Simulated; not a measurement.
# BH2+ (triplet): PBE, BLYP, r2SCAN, PBE0 over a scan of the angle H2–B1–H3, aug-cc-pVTZ, part 2 of 3

Gaussian basis; aug-cc-pVTZ, all electrons in the functionals.

### 14 BLYP, 121.0°

Contents of in.yaml:

```yaml
crystal:
  periodic: [false, false, false]
  atoms:
    - {symbol: B, position_ang: [0.000000, 0.000000, -0.099901]}
    - {symbol: H, position_ang: [0.000000, 1.123526, 0.535760]}
    - {symbol: H, position_ang: [0.000000, -1.123526, 0.535760]}
basis:
  gaussian: {orbitals: aug-cc-pVTZ}
total_charge: 1
magnetization: {spin_polarized: true, initial_magnetization: 2}
hamiltonian: {xc: {name: BLYP}}
```

The run is started by

```
$ dft run in.yaml --threads 1 --pin off --events-out ev --progress --plain --max-ram 2393MiB
```

Standard output (excerpt; [...] marks lines left out):

```text
Functional definition: BLYP
  name "BLYP"
  cite "Becke, Phys. Rev. A 38, 3098 (1988) doi:10.1103/PhysRevA.38.3098"
  cite "Lee, Yang & Parr, Phys. Rev. B 37, 785 (1988) doi:10.1103/PhysRevB.37.785"
[...]
363 factors; their error is unknown
[...]
mean field -692.45753003 eV, -25.4473448640 hartree, gradient 5.6e-6 eV, S^2 2.004424; 0 other end points of the search recorded, 0 dependent functions left out
reference -692.45775234 eV, -25.4473530336 hartree; 4, 2 occupied and 88, 90 virtual orbitals, 363 factors
Total energy: -692.45775234 eV, -25.4473530336 hartree
```

Wall time 0.94 s (1 thread of Arm Neoverse V2, shared host).

From the report: ⟨S²⟩ of the determinant 2.004 (pure triplet: 2.00).

From 66.8°: +16.7 kcal/mol.

### 15 BLYP, 139.8°

Contents of in.yaml:

```yaml
crystal:
  periodic: [false, false, false]
  atoms:
    - {symbol: B, position_ang: [0.000000, 0.000000, -0.069720]}
    - {symbol: H, position_ang: [0.000000, 1.212259, 0.373904]}
    - {symbol: H, position_ang: [0.000000, -1.212259, 0.373904]}
basis:
  gaussian: {orbitals: aug-cc-pVTZ}
total_charge: 1
magnetization: {spin_polarized: true, initial_magnetization: 2}
hamiltonian: {xc: {name: BLYP}}
```

Launched as before.

Standard output (excerpt; [...] marks lines left out):

```text
Functional definition: BLYP
  name "BLYP"
  cite "Becke, Phys. Rev. A 38, 3098 (1988) doi:10.1103/PhysRevA.38.3098"
  cite "Lee, Yang & Parr, Phys. Rev. B 37, 785 (1988) doi:10.1103/PhysRevB.37.785"
[...]
363 factors; their error is unknown
[...]
mean field -691.95460266 eV, -25.4288626240 hartree, gradient 6.9e-6 eV, S^2 2.004047; 4 other end points of the search recorded, 0 dependent functions left out
reference -691.95482388 eV, -25.4288707538 hartree; 4, 2 occupied and 88, 90 virtual orbitals, 363 factors
Total energy: -691.95482388 eV, -25.4288707538 hartree
```

Wall time 1.9 s (1 thread of Arm Neoverse V2, shared host).

From the report: ⟨S²⟩ of the determinant 2.004 (pure triplet: 2.00).

From 66.8°: +28.3 kcal/mol.

### 16 BLYP, 159.8°

Contents of in.yaml:

```yaml
crystal:
  periodic: [false, false, false]
  atoms:
    - {symbol: B, position_ang: [0.000000, 0.000000, -0.035578]}
    - {symbol: H, position_ang: [0.000000, 1.270877, 0.190800]}
    - {symbol: H, position_ang: [0.000000, -1.270877, 0.190800]}
basis:
  gaussian: {orbitals: aug-cc-pVTZ}
total_charge: 1
magnetization: {spin_polarized: true, initial_magnetization: 2}
hamiltonian: {xc: {name: BLYP}}
```

Launched as before.

Standard output (excerpt; [...] marks lines left out):

```text
Functional definition: BLYP
  name "BLYP"
  cite "Becke, Phys. Rev. A 38, 3098 (1988) doi:10.1103/PhysRevA.38.3098"
  cite "Lee, Yang & Parr, Phys. Rev. B 37, 785 (1988) doi:10.1103/PhysRevB.37.785"
[...]
363 factors; their error is unknown
[...]
mean field -691.44907530 eV, -25.4102848361 hartree, gradient 5.4e-6 eV, S^2 2.002838; 4 other end points of the search recorded, 0 dependent functions left out
reference -691.44929485 eV, -25.4102929044 hartree; 4, 2 occupied and 88, 90 virtual orbitals, 363 factors
Total energy: -691.44929485 eV, -25.4102929044 hartree
```

Run time: 2.8 s. Hardware: 1 thread of Arm Neoverse V2, shared host.

From the report: ⟨S²⟩ of the determinant 2.003 (pure triplet: 2.00).

From 66.8°: +39.9 kcal/mol.

### 17 BLYP, 180.0°

Contents of in.yaml:

```yaml
crystal:
  periodic: [false, false, false]
  atoms:
    - {symbol: B, position_ang: [0.000000, 0.000000, 0.000000]}
    - {symbol: H, position_ang: [0.000000, 0.000000, -1.290881]}
    - {symbol: H, position_ang: [0.000000, 0.000000, 1.290881]}
basis:
  gaussian: {orbitals: aug-cc-pVTZ}
total_charge: 1
magnetization: {spin_polarized: true, initial_magnetization: 2}
hamiltonian: {xc: {name: BLYP}}
```

The command is unchanged.

Standard output (excerpt; [...] marks lines left out):

```text
Functional definition: BLYP
  name "BLYP"
  cite "Becke, Phys. Rev. A 38, 3098 (1988) doi:10.1103/PhysRevA.38.3098"
  cite "Lee, Yang & Parr, Phys. Rev. B 37, 785 (1988) doi:10.1103/PhysRevB.37.785"
[...]
363 factors; their error is unknown
[...]
mean field -691.22189714 eV, -25.4019361927 hartree, gradient 4.8e-6 eV, S^2 2.002265; 3 other end points of the search recorded, 0 dependent functions left out
reference -691.22211690 eV, -25.4019442688 hartree; 4, 2 occupied and 88, 90 virtual orbitals, 363 factors
Total energy: -691.22211690 eV, -25.4019442688 hartree
```

Run time: 1.2 s. Hardware: 1 thread of Arm Neoverse V2, shared host.

From the report: ⟨S²⟩ of the determinant 2.002 (pure triplet: 2.00).

From 66.8°: +45.2 kcal/mol.

### 18 r2SCAN, 66.8°

Contents of in.yaml:

```yaml
crystal:
  periodic: [false, false, false]
  atoms:
    - {symbol: B, position_ang: [0.000000, 0.000000, -0.169375]}
    - {symbol: H, position_ang: [0.000000, 0.710556, 0.908346]}
    - {symbol: H, position_ang: [0.000000, -0.710556, 0.908346]}
basis:
  gaussian: {orbitals: aug-cc-pVTZ}
total_charge: 1
magnetization: {spin_polarized: true, initial_magnetization: 2}
hamiltonian: {xc: {name: r2SCAN}}
output: {forces: true}
```

Same command.

Standard output:

```text
Functional definition: r2SCAN
  name "r2SCAN"
  cite "Furness, Kaplan, Ning, Perdew & Sun, J. Phys. Chem. Lett. 11, 8208 (2020) doi:10.1021/acs.jpclett.0c02405"
  cite "Furness, Kaplan, Ning, Perdew & Sun, J. Phys. Chem. Lett. 11, 9248 (2020) doi:10.1021/acs.jpclett.0c03077"
  parent r2scan
  parameter k0 = 0.174
  parameter k1 = 0.065
  parameter a1 = 4.9479
  exchange = r2scan_x(k0 = k0, k1 = k1, a1 = a1)
  correlation = r2scan_c
363 factors; their error is unknown
mean field evaluation 1: about -692.6116 eV, gradient 9.5e0 eV
mean field evaluation 2: about -693.1537 eV, gradient 2.8e0 eV
mean field evaluation 4: about -693.1990 eV, gradient 1.7e-1 eV
mean field evaluation 8: about -693.1858 eV, gradient 2.3e-2 eV
mean field -693.18580004 eV, -25.4741082932 hartree, gradient 7.2e-5 eV, S^2 2.004447; 0 other end points of the search recorded, 0 dependent functions left out
the calculation of the forces begins
reference -693.18580952 eV, -25.4741086418 hartree; 4, 2 occupied and 88, 90 virtual orbitals, 363 factors
Total energy: -693.18580952 eV, -25.4741086418 hartree
Atom 0 at     0.000000     0.000000    -0.169375 Å, force    -0.000000     0.000000    -0.040060 eV/Å
Atom 1 at     0.000000     0.710556     0.908346 Å, force     0.000000    -0.020741     0.020030 eV/Å
Atom 2 at     0.000000    -0.710556     0.908346 Å, force    -0.000000     0.020741     0.020030 eV/Å
Dipole moment:     0.000000    -0.000000     0.172991 e Å
```

Wall time 1.5 s (1 thread of Arm Neoverse V2, shared host).

From the report: ⟨S²⟩ of the determinant 2.004 (pure triplet: 2.00).

### 19 r2SCAN, 68.5°

Contents of in.yaml:

```yaml
crystal:
  periodic: [false, false, false]
  atoms:
    - {symbol: B, position_ang: [0.000000, 0.000000, -0.167695]}
    - {symbol: H, position_ang: [0.000000, 0.726514, 0.899334]}
    - {symbol: H, position_ang: [0.000000, -0.726514, 0.899334]}
basis:
  gaussian: {orbitals: aug-cc-pVTZ}
total_charge: 1
magnetization: {spin_polarized: true, initial_magnetization: 2}
hamiltonian: {xc: {name: r2SCAN}}
```

Same command.

Standard output (excerpt; [...] marks lines left out):

```text
Functional definition: r2SCAN
  name "r2SCAN"
  cite "Furness, Kaplan, Ning, Perdew & Sun, J. Phys. Chem. Lett. 11, 8208 (2020) doi:10.1021/acs.jpclett.0c02405"
  cite "Furness, Kaplan, Ning, Perdew & Sun, J. Phys. Chem. Lett. 11, 9248 (2020) doi:10.1021/acs.jpclett.0c03077"
  parent r2scan
[...]
363 factors; their error is unknown
[...]
mean field -693.18377652 eV, -25.4740339302 hartree, gradient 7.4e-5 eV, S^2 2.004669; 0 other end points of the search recorded, 0 dependent functions left out
reference -693.18378599 eV, -25.4740342782 hartree; 4, 2 occupied and 88, 90 virtual orbitals, 363 factors
Total energy: -693.18378599 eV, -25.4740342782 hartree
```

It took 1.3 s on 1 thread of Arm Neoverse V2, shared host.

From the report: ⟨S²⟩ of the determinant 2.005 (pure triplet: 2.00).

From 66.8°: 0.0 kcal/mol.

### 20 r2SCAN, 86.2°

Contents of in.yaml:

```yaml
crystal:
  periodic: [false, false, false]
  atoms:
    - {symbol: B, position_ang: [0.000000, 0.000000, -0.148132]}
    - {symbol: H, position_ang: [0.000000, 0.882025, 0.794421]}
    - {symbol: H, position_ang: [0.000000, -0.882025, 0.794421]}
basis:
  gaussian: {orbitals: aug-cc-pVTZ}
total_charge: 1
magnetization: {spin_polarized: true, initial_magnetization: 2}
hamiltonian: {xc: {name: r2SCAN}}
```

Same command.

Standard output (excerpt; [...] marks lines left out):

```text
Functional definition: r2SCAN
  name "r2SCAN"
  cite "Furness, Kaplan, Ning, Perdew & Sun, J. Phys. Chem. Lett. 11, 8208 (2020) doi:10.1021/acs.jpclett.0c02405"
  cite "Furness, Kaplan, Ning, Perdew & Sun, J. Phys. Chem. Lett. 11, 9248 (2020) doi:10.1021/acs.jpclett.0c03077"
  parent r2scan
[...]
363 factors; their error is unknown
[...]
mean field -693.05490793 eV, -25.4692980968 hartree, gradient 4.0e-5 eV, S^2 2.006772; 0 other end points of the search recorded, 0 dependent functions left out
reference -693.05491728 eV, -25.4692984404 hartree; 4, 2 occupied and 88, 90 virtual orbitals, 363 factors
Total energy: -693.05491728 eV, -25.4692984404 hartree
```

Wall time 1.4 s (1 thread of Arm Neoverse V2, shared host).

From the report: ⟨S²⟩ of the determinant 2.007 (pure triplet: 2.00).

From 66.8°: +3.0 kcal/mol.

### 21 r2SCAN, 108.3°

Contents of in.yaml:

```yaml
crystal:
  periodic: [false, false, false]
  atoms:
    - {symbol: B, position_ang: [0.000000, 0.000000, -0.118817]}
    - {symbol: H, position_ang: [0.000000, 1.046328, 0.637207]}
    - {symbol: H, position_ang: [0.000000, -1.046328, 0.637207]}
basis:
  gaussian: {orbitals: aug-cc-pVTZ}
total_charge: 1
magnetization: {spin_polarized: true, initial_magnetization: 2}
hamiltonian: {xc: {name: r2SCAN}}
output: {forces: true}
```

Same command.

Standard output:

```text
Functional definition: r2SCAN
  name "r2SCAN"
  cite "Furness, Kaplan, Ning, Perdew & Sun, J. Phys. Chem. Lett. 11, 8208 (2020) doi:10.1021/acs.jpclett.0c02405"
  cite "Furness, Kaplan, Ning, Perdew & Sun, J. Phys. Chem. Lett. 11, 9248 (2020) doi:10.1021/acs.jpclett.0c03077"
  parent r2scan
  parameter k0 = 0.174
  parameter k1 = 0.065
  parameter a1 = 4.9479
  exchange = r2scan_x(k0 = k0, k1 = k1, a1 = a1)
  correlation = r2scan_c
363 factors; their error is unknown
mean field evaluation 1: about -692.1151 eV, gradient 8.9e0 eV
mean field evaluation 2: about -692.5754 eV, gradient 3.7e0 eV
mean field evaluation 4: about -692.6702 eV, gradient 1.4e-1 eV
mean field evaluation 8: about -692.6563 eV, gradient 2.3e-2 eV
mean field -692.65634328 eV, -25.4546511164 hartree, gradient 3.6e-5 eV, S^2 2.008665; 0 other end points of the search recorded, 0 dependent functions left out
the calculation of the forces begins
reference -692.65635257 eV, -25.4546514577 hartree; 4, 2 occupied and 88, 90 virtual orbitals, 363 factors
Total energy: -692.65635257 eV, -25.4546514577 hartree
Atom 0 at     0.000000     0.000000    -0.118817 Å, force    -0.000000     0.000000    -2.174532 eV/Å
Atom 1 at     0.000000     1.046328     0.637207 Å, force     0.000000    -0.229094     1.087266 eV/Å
Atom 2 at     0.000000    -1.046328     0.637207 Å, force    -0.000000     0.229094     1.087266 eV/Å
Dipole moment:    -0.000000    -0.000000     0.192073 e Å
```

Run time: 1.8 s. Hardware: 1 thread of Arm Neoverse V2, shared host.

From the report: ⟨S²⟩ of the determinant 2.009 (pure triplet: 2.00).

From 66.8°: +12.2 kcal/mol.

### 22 r2SCAN, 121.0°

Contents of in.yaml:

```yaml
crystal:
  periodic: [false, false, false]
  atoms:
    - {symbol: B, position_ang: [0.000000, 0.000000, -0.099901]}
    - {symbol: H, position_ang: [0.000000, 1.123526, 0.535760]}
    - {symbol: H, position_ang: [0.000000, -1.123526, 0.535760]}
basis:
  gaussian: {orbitals: aug-cc-pVTZ}
total_charge: 1
magnetization: {spin_polarized: true, initial_magnetization: 2}
hamiltonian: {xc: {name: r2SCAN}}
```

Launched as before.

Standard output (excerpt; [...] marks lines left out):

```text
Functional definition: r2SCAN
  name "r2SCAN"
  cite "Furness, Kaplan, Ning, Perdew & Sun, J. Phys. Chem. Lett. 11, 8208 (2020) doi:10.1021/acs.jpclett.0c02405"
  cite "Furness, Kaplan, Ning, Perdew & Sun, J. Phys. Chem. Lett. 11, 9248 (2020) doi:10.1021/acs.jpclett.0c03077"
  parent r2scan
[...]
363 factors; their error is unknown
[...]
mean field -692.33800714 eV, -25.4429524789 hartree, gradient 4.2e-5 eV, S^2 2.009159; 0 other end points of the search recorded, 0 dependent functions left out
reference -692.33801642 eV, -25.4429528198 hartree; 4, 2 occupied and 88, 90 virtual orbitals, 363 factors
Total energy: -692.33801642 eV, -25.4429528198 hartree
```

Run time: 1.5 s. Hardware: 1 thread of Arm Neoverse V2, shared host.

From the report: ⟨S²⟩ of the determinant 2.009 (pure triplet: 2.00).

From 66.8°: +19.6 kcal/mol.

### 23 r2SCAN, 139.8°

Contents of in.yaml:

```yaml
crystal:
  periodic: [false, false, false]
  atoms:
    - {symbol: B, position_ang: [0.000000, 0.000000, -0.069720]}
    - {symbol: H, position_ang: [0.000000, 1.212259, 0.373904]}
    - {symbol: H, position_ang: [0.000000, -1.212259, 0.373904]}
basis:
  gaussian: {orbitals: aug-cc-pVTZ}
total_charge: 1
magnetization: {spin_polarized: true, initial_magnetization: 2}
hamiltonian: {xc: {name: r2SCAN}}
```

Launched as before.

Standard output (excerpt; [...] marks lines left out):

```text
Functional definition: r2SCAN
  name "r2SCAN"
  cite "Furness, Kaplan, Ning, Perdew & Sun, J. Phys. Chem. Lett. 11, 8208 (2020) doi:10.1021/acs.jpclett.0c02405"
  cite "Furness, Kaplan, Ning, Perdew & Sun, J. Phys. Chem. Lett. 11, 9248 (2020) doi:10.1021/acs.jpclett.0c03077"
  parent r2scan
[...]
363 factors; their error is unknown
[...]
mean field -691.79733378 eV, -25.4230830994 hartree, gradient 2.9e-5 eV, S^2 2.008419; 1 other end points of the search recorded, 0 dependent functions left out
reference -691.79734306 eV, -25.4230834404 hartree; 4, 2 occupied and 88, 90 virtual orbitals, 363 factors
Total energy: -691.79734306 eV, -25.4230834404 hartree
```

It took 1.9 s on 1 thread of Arm Neoverse V2, shared host.

From the report: ⟨S²⟩ of the determinant 2.008 (pure triplet: 2.00).

From 66.8°: +32.0 kcal/mol.

### 24 r2SCAN, 159.8°

Contents of in.yaml:

```yaml
crystal:
  periodic: [false, false, false]
  atoms:
    - {symbol: B, position_ang: [0.000000, 0.000000, -0.035578]}
    - {symbol: H, position_ang: [0.000000, 1.270877, 0.190800]}
    - {symbol: H, position_ang: [0.000000, -1.270877, 0.190800]}
basis:
  gaussian: {orbitals: aug-cc-pVTZ}
total_charge: 1
magnetization: {spin_polarized: true, initial_magnetization: 2}
hamiltonian: {xc: {name: r2SCAN}}
```

Launched as before.

Standard output (excerpt; [...] marks lines left out):

```text
Functional definition: r2SCAN
  name "r2SCAN"
  cite "Furness, Kaplan, Ning, Perdew & Sun, J. Phys. Chem. Lett. 11, 8208 (2020) doi:10.1021/acs.jpclett.0c02405"
  cite "Furness, Kaplan, Ning, Perdew & Sun, J. Phys. Chem. Lett. 11, 9248 (2020) doi:10.1021/acs.jpclett.0c03077"
  parent r2scan
[...]
363 factors; their error is unknown
[...]
mean field -691.25078157 eV, -25.4029976760 hartree, gradient 5.1e-6 eV, S^2 2.005673; 4 other end points of the search recorded, 0 dependent functions left out
reference -691.25079077 eV, -25.4029980141 hartree; 4, 2 occupied and 88, 90 virtual orbitals, 363 factors
Total energy: -691.25079077 eV, -25.4029980141 hartree
```

Run time: 5.5 s. Hardware: 1 thread of Arm Neoverse V2, shared host.

From the report: ⟨S²⟩ of the determinant 2.006 (pure triplet: 2.00).

From 66.8°: +44.6 kcal/mol.

[end of part 2 of 3]
